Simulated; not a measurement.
With plane-wave PAW PBE, SnPd3 in the Cu3Au type structure (Pm-3m) relaxes to a = 4.039 Å. Pd has 12 nearest neighbours from 2.86 Å (cuboctahedral); Sn has 12 nearest neighbours from 2.86 Å (cuboctahedral). Against the elements it lies at -0.50 eV/atom, with no fitted shifts.

Electronic character: metallic (no gap).

An equation-of-state fit gives a bulk modulus of 149 GPa.

Measured, for comparison: ΔH_f (eV/atom) -0.60 [room temperature; 298 K; as given in Amanda Wang, Ryan Kingsbury, Matthew McDermott et al., Scientific Reports (2021), doi:10.1038/s41598-021-94550-5] against -0.50. The calculation is for a static lattice.

The workflow started from an entry of the Crystallography Open Database (COD), which files this formula under 2 space groups. Its standing as an ambient phase is unchecked. The cell was relaxed with PBE under the symmetry of its start; its stability against distortions is not shown here. The run is not spin-polarised. The references are the lowest solids computed at this level, not always the standard phases. Spin–orbit coupling is left out wherever it is not named.

Potentials: the later of the program's two PAW sets.
